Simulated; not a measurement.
# H3S+ (triplet): correlated methods under varied settings at distance S1–H3 = 1.520 Å

What do other methods and options give for H3S+ (triplet) at this geometry, and how long do they take?

Method: the settings change from run to run; program: unnamed code, Gaussian basis.

14 further runs of the same task are left out: 7 that didn't finish, 7 set aside as unsound or not needed.

### 1 The geometry

The geometry derives from a PBE0/def2-TZVP stationary point (not a proven minimum). One bond is set to the value named and the two fragments are kept rigid.

4 atoms, charge 1, spin multiplicity 3.

Atoms are counted from 1 here; the program's logs count them from 0.

Bond lengths: S1–H2 1.357 Å, S1–H3 1.520 Å, S1–H4 1.520 Å. Angles: H2–S1–H3 89.9°, H2–S1–H4 89.9°, H3–S1–H4 179.9°.

As a file:

| atom | x (Å) | y (Å) | z (Å) |
| --- | --- | --- | --- |
| S1 | 0.0000 | -0.0391 | 0.0000 |
| H2 | 0.0000 | 1.3184 | 0.0000 |
| H3 | 0.0000 | -0.0372 | 1.5201 |
| H4 | 0.0000 | -0.0372 | -1.5201 |

### 2 HF/def2-SVP

in.yaml reads:

```yaml
crystal:
  periodic: [false, false, false]
  atoms:
    - {symbol: S, position_ang: [0.000000, -0.039104, 0.000000]}
    - {symbol: H, position_ang: [0.000000, 1.318376, 0.000000]}
    - {symbol: H, position_ang: [0.000000, -0.037193, 1.520127]}
    - {symbol: H, position_ang: [0.000000, -0.037193, -1.520127]}
basis:
  gaussian: {orbitals: def2-SVP}
total_charge: 1
magnetization: {spin_polarized: false, initial_magnetization: 2}
hamiltonian: {xc: hf}
output: {forces: true, orbitals: {seedname: orbitals}}
```

Run with:

```bash
$ dft run in.yaml --threads 1 --pin off --events-out ev --progress --plain --max-ram 2393MiB
```

The program printed:

```text
Functional definition: HF
  name "HF"
  cite "Fock, Z. Phys. 61, 126 (1930) doi:10.1007/BF01340294"
  parent pbe
  exchange = exact_x
  correlation = 0
317 factors; integrals over basis functions are off by at most 1.5e-3 eV
mean field evaluation 1: about -10848.2215 eV, gradient 8.3e0 eV
mean field evaluation 2: about -10848.2261 eV, gradient 8.3e0 eV
mean field evaluation 4: about -10848.6101 eV, gradient 5.9e-1 eV
mean field evaluation 8: about -10848.6126 eV, gradient 3.2e-5 eV
mean field -10848.61261703 eV, -398.6791602220 hartree, gradient 4.1e-5 eV, S^2 2.000000; 0 other end points of the search recorded, 0 dependent functions left out
the calculation of the forces begins
reference -10848.61261703 eV, -398.6791602220 hartree; 10, 8 occupied and 23, 25 virtual orbitals, 317 factors
Total energy: -10848.61261703 eV, -398.6791602220 hartree
Atom 0 at     0.000000    -0.039104     0.000000 Å, force    -0.000000     0.572355     0.000000 eV/Å
Atom 1 at     0.000000     1.318376     0.000000 Å, force     0.000000    -0.324493    -0.000000 eV/Å
Atom 2 at     0.000000    -0.037193     1.520127 Å, force    -0.000000    -0.123931    -0.327588 eV/Å
Atom 3 at     0.000000    -0.037193    -1.520127 Å, force    -0.000000    -0.123931     0.327588 eV/Å
Dipole moment:    -0.000000     0.241366    -0.000000 e Å
```

It took 0.18 s on 1 thread of Arm Neoverse V1, shared host.

### 3 CASSCF(2,9)/6-31G

Changes to in.yaml since step 2:

```diff
@@ -8,6 +8,7 @@
 basis:
-  gaussian: {orbitals: def2-SVP}
+  gaussian: {orbitals: 6-31G}
 total_charge: 1
 magnetization: {spin_polarized: false, initial_magnetization: 2}
-hamiltonian: {xc: hf}
-output: {forces: true, orbitals: {seedname: orbitals}}
+correlation: {active_space: {window: {electrons: 2, orbitals: 9}, states: [{multiplicity: 3, weights: [1, 0.5, 1, 1]}]}}
+scf: {lower_state_search: off}
+output: {forces: true}
```

Same command.

The program printed, shortened:

```text
Functional definition: HF
  name "HF"
  cite "Fock, Z. Phys. 61, 126 (1930) doi:10.1007/BF01340294"
  parent pbe
[...]
388 factors; integrals over basis functions are off by at most 6.7e-8 eV
[...]
mean field -10849.42885278 eV, -398.7091563328 hartree, gradient 1.7e-6 eV, S^2 2.000000; 0 other end points of the search recorded, 0 dependent functions left out
reference -10849.42885278 eV, -398.7091563328 hartree; 10, 8 occupied and 9, 11 virtual orbitals, 388 factors
state -10849.36055294 eV, -398.7066463600 hartree
state -10843.59189242 eV, -398.4946519957 hartree
state -10842.00050592 eV, -398.4361696207 hartree
state -10839.13964166 eV, -398.3310347983 hartree
[...]
Total energy: -10843.51332764 eV, -398.4917647934 hartree
Atom 0 at     0.000000    -0.039104     0.000000 Å, force     0.000000    -3.063574     0.000000 eV/Å
Atom 1 at     0.000000     1.318376     0.000000 Å, force    -0.000000     4.567575    -0.000000 eV/Å
Atom 2 at     0.000000    -0.037193     1.520127 Å, force    -0.000000    -0.752000     1.907932 eV/Å
Atom 3 at     0.000000    -0.037193    -1.520127 Å, force     0.000000    -0.752000    -1.907932 eV/Å
Dipole moment:     0.000000     0.036087    -0.000000 e Å
Checks for a lower state left out: stability, starts, cluster_reference, orbital_swaps, neighbouring_geometries, increment
```

Wall time 0.76 s (1 thread of Arm Neoverse V1, shared host).

From the report: 81 determinants; active occupations (of the averaged states) 0.71, 0.57, 0.43, 0.29, 0.00, 0.00, 0.00, 0.00, 0.00.

### 4 CCSDT on UHF/6-31G

in.yaml reads:

```yaml
crystal:
  periodic: [false, false, false]
  atoms:
    - {symbol: S, position_ang: [0.000000, -0.039104, 0.000000]}
    - {symbol: H, position_ang: [0.000000, 1.318376, 0.000000]}
    - {symbol: H, position_ang: [0.000000, -0.037193, 1.520127]}
    - {symbol: H, position_ang: [0.000000, -0.037193, -1.520127]}
basis:
  gaussian: {orbitals: 6-31G}
total_charge: 1
magnetization: {spin_polarized: true, initial_magnetization: 2}
correlation: {method: ccsdt, electrons: valence}
scf: {lower_state_search: full}
```

Launched as before.

The program printed, shortened:

```text
Functional definition: HF
  name "HF"
  cite "Fock, Z. Phys. 61, 126 (1930) doi:10.1007/BF01340294"
  parent pbe
[...]
388 factors; integrals over basis functions are off by at most 6.7e-8 eV
[...]
mean field -10849.73635574 eV, -398.7204568582 hartree, gradient 8.5e-6 eV, S^2 2.047090; 8 other end points of the search recorded, 0 dependent functions left out
5 core orbitals not correlated: weight in the atoms' cores, before any rotation towards them, 1.000 or more for the frozen orbitals, at most 0.000 for the correlated occupied ones
reference -10849.73635574 eV, -398.7204568582 hartree; 5, 3 occupied and 9, 11 virtual orbitals, 388 factors
second order -1.37260637 eV of doubles, -0.00000000 eV of singles
cycle   1  -1.71166913 eV  change   -3.4e-1 eV  update   5.6e-2
[...]
cycle  12  -1.99581126 eV  change    4.2e-7 eV  update   8.4e-7
Total energy: -10851.73216700 eV, -398.7938015691 hartree
```

It took 1.1 s on 1 thread of Arm Neoverse V1, shared host.

From the report: ⟨S²⟩ of the determinant 2.047 (pure triplet: 2.00); correlation -1.9958 eV; T1 0.016; largest double amplitude 0.13.

### 5 CCSDT(Q) on ROHF/6-31G

Changes to in.yaml since step 4:

```diff
@@ -10,4 +10,4 @@
 total_charge: 1
-magnetization: {spin_polarized: true, initial_magnetization: 2}
-correlation: {method: ccsdt, electrons: valence}
-scf: {lower_state_search: full}
+magnetization: {spin_polarized: false, initial_magnetization: 2}
+correlation: {method: ccsdt_q, electrons: outside_noble_gas}
+scf: {lower_state_search: off}
```

The command is unchanged.

The program printed, shortened:

```text
Functional definition: HF
  name "HF"
  cite "Fock, Z. Phys. 61, 126 (1930) doi:10.1007/BF01340294"
  parent pbe
[...]
388 factors; integrals over basis functions are off by at most 6.7e-8 eV
[...]
mean field -10849.42885278 eV, -398.7091563328 hartree, gradient 1.7e-6 eV, S^2 2.000000; 0 other end points of the search recorded, 0 dependent functions left out
5 core orbitals not correlated: weight in the atoms' cores, before any rotation towards them, 1.000 or more for the frozen orbitals, at most 0.000 for the correlated occupied ones
reference -10849.42885278 eV, -398.7091563328 hartree; 5, 3 occupied and 9, 11 virtual orbitals, 388 factors
second order -1.54784371 eV of doubles, -0.14957560 eV of singles
cycle   1  -2.07579083 eV  change   -3.7e-1 eV  update   5.5e-2
[...]
cycle  12  -2.30306259 eV  change    6.6e-7 eV  update   5.3e-7
perturbative correction -0.00073456 eV, -0.0000269944 hartree
Total energy: -10851.73264993 eV, -398.7938193164 hartree
Checks for a lower state left out: stability, starts, cluster_reference, orbital_swaps, neighbouring_geometries, increment
```

Wall time 2.5 s (1 thread of Arm Neoverse V1, shared host).

From the report: correlation -2.3038 eV; T1 0.023; largest double amplitude 0.14.

### 6 CCSDT on ROHF/6-31G

Changes to in.yaml since step 5:

```diff
@@ -11,3 +11,4 @@
 magnetization: {spin_polarized: false, initial_magnetization: 2}
-correlation: {method: ccsdt_q, electrons: outside_noble_gas}
-scf: {lower_state_search: off}
+correlation: {method: ccsdt, electrons: all}
+accuracy: high
+output: {forces: true}
```

Launched as before.

The program printed, shortened:

```text
Functional definition: HF
  name "HF"
  cite "Fock, Z. Phys. 61, 126 (1930) doi:10.1007/BF01340294"
  parent pbe
[...]
402 factors; integrals over basis functions are off by at most 4.0e-9 eV
[...]
mean field -10849.42885280 eV, -398.7091563333 hartree, gradient 2.7e-8 eV, S^2 2.000000; 0 other end points of the search recorded, 0 dependent functions left out
reference -10849.42885280 eV, -398.7091563333 hartree; 10, 8 occupied and 9, 11 virtual orbitals, 402 factors
second order -1.63144785 eV of doubles, -0.14975405 eV of singles
cycle   1  -2.15099902 eV  change   -3.6e-1 eV  update   5.5e-2
[...]
cycle  19  -2.38117670 eV  change  -9.1e-11 eV  update   1.9e-9
[...]
Total energy: -10851.81002950 eV, -398.7966629631 hartree
Atom 0 at     0.000000    -0.039104     0.000000 Å, force    -0.000000    -0.494930     0.000000 eV/Å
Atom 1 at     0.000000     1.318376     0.000000 Å, force     0.000000     0.884881    -0.000000 eV/Å
Atom 2 at     0.000000    -0.037193     1.520127 Å, force    -0.000000    -0.194976     1.530194 eV/Å
Atom 3 at     0.000000    -0.037193    -1.520127 Å, force     0.000000    -0.194976    -1.530194 eV/Å
Dipole moment:    -0.000000     0.299127    -0.000000 e Å
```

Run time: 14 s. Hardware: 1 thread of Arm Neoverse V1, shared host; peak memory 0.26 GiB.

From the report: correlation -2.3812 eV; T1 0.015; largest double amplitude 0.14.

### 7 The runs in one table

Where basis and cores are those of an earlier FCI/6-31G run (-10851.7329 eV), and the state is the same kind, the miss against it is given.

```csv
level,correlated,functions,energy (eV),from FCI (meV),time
HF/def2-SVP,,33,-10848.6126,,0.18 s
"CASSCF(2,9)/6-31G (mean of several states)",,19,-10843.5133,,0.76 s
CCSDT on UHF/6-31G,valence,19,-10851.7322,0.7,1.1 s
CCSDT(Q) on ROHF/6-31G,outside noble gas,19,-10851.7326,0.2,2.5 s
CCSDT on ROHF/6-31G,all,19,-10851.8100,,14 s
```

### 8 Summary of results

| quantity | value |
| --- | --- |
| runs | 5 |
| quickest | HF/def2-SVP, 0.18 s |
| slowest | CCSDT on ROHF/6-31G, 14 s |

In words: Total energies in different bases, with other cores or another treatment of relativity can't be set against each other. CCSDT on ROHF/6-31G took 81 times as long as HF/def2-SVP; the jobs differ in more than the method. Among the correlated runs with a miss given, it spans +0 to +1 meV.
